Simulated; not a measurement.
# Property card for IrO$_{2}$

IrO2:
```cif
data_Ir2O4
_chemical_formula_sum 'Ir2 O4'
_space_group_name_H-M_alt 'P42/mnm'
_space_group_IT_number 136
_space_group_name_Hall '-P 4n 2n'
_cell_length_a 4.48691
_cell_length_b 4.48691
_cell_length_c 3.16222
_cell_angle_alpha 90.000
_cell_angle_beta 90.000
_cell_angle_gamma 90.000
loop_
_atom_site_label
_atom_site_type_symbol
_atom_site_symmetry_multiplicity
_atom_site_Wyckoff_symbol
_atom_site_fract_x
_atom_site_fract_y
_atom_site_fract_z
_atom_site_occupancy
Ir1 Ir 2 a 0.00000 0.00000 0.00000 1
O1 O 4 f 0.30871 0.30871 0.00000 1
```

Space group P4_2/mnm (No. 136), rutile; conventional cell a = 4.4869 Å, b = 4.4869 Å, c = 3.1622 Å, α = 90.00°, β = 90.00°, γ = 90.00°.

Method: DFT-r²SCAN with PAW potentials. The cell and atoms are relaxed at this level. Other levels are named where they apply.

Cell and energy:

```yaml
volume_per_atom: 10.61 Å³
density: 11.70 g/cm³
Formation energy from the elements (no fitted shifts): -0.92 eV/atom
```

Electronic structure:

```yaml
electronic_character: metallic (no gap)
Density of states at the Fermi level: 0.48 states/eV per atom (mean over ±0.08 eV)
Gap with spin–orbit coupling: none (metallic)
```

Mechanics:

```yaml
Bulk modulus (Birch–Murnaghan fit): 2910 kbar
Pressure derivative B′: 4.6
```

Phonons:

```yaml
highest_zone_centre_frequency: 22.58 THz
zone_centre_stability: no imaginary mode at Γ
```

Charges:

```yaml
bader_charges: Ir +1.85, O -0.93 e
```

Measured values beside these (the calculation is for a static lattice, so differences also hold thermal and zero-point effects unless the basis says static lattice):

```tsv
quantity	measured	r²SCAN	basis and source
a (Å)	4.505	4.487	room temperature; as given in Zenji Hiroi, Progress in Solid State Chemistry (2015), arXiv:1503.02262
c (Å)	3.159	3.162	room temperature; as given in Zenji Hiroi, Progress in Solid State Chemistry (2015), arXiv:1503.02262
ΔH_f (eV/atom)	-0.84	-0.92	room temperature; 298 K; sources disagree; as given in arXiv:1811.08952
```

The r²SCAN relaxation kept the symmetry of its start. No spin polarisation was allowed. The volume moved by -15 % from the start of the relaxation. As this level gives no gap, phonon frequencies hold no LO–TO term and depend on the k-mesh and smearing (Fermi–Dirac, 0.1 eV here). The references are the lowest solids computed at this level, not always the standard phases (solids in place of the gases). Spin–orbit coupling is left out wherever it is not named.

Potentials: the later of the program's two PAW sets.
